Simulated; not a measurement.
Question: K (bcc (W type), space group No. 229) is relaxed with DFT-PBE with PAW potentials. What lattice parameters of the conventional cell result?

Answer: a = 5.281 Å.

Measured, for comparison: a (Å) 5.212 [static lattice; 0 K; as given in Gábor I. Csonka, John P. Perdew, Adrienn Ruzsinszky et al., Physical Review B (2009), arXiv:0903.4037] against 5.281. The calculation is for a static lattice.

Space group Im-3m (bcc (W type)). Symmetry was held in the PBE relaxation.

Potentials: the later of the program's two PAW sets.
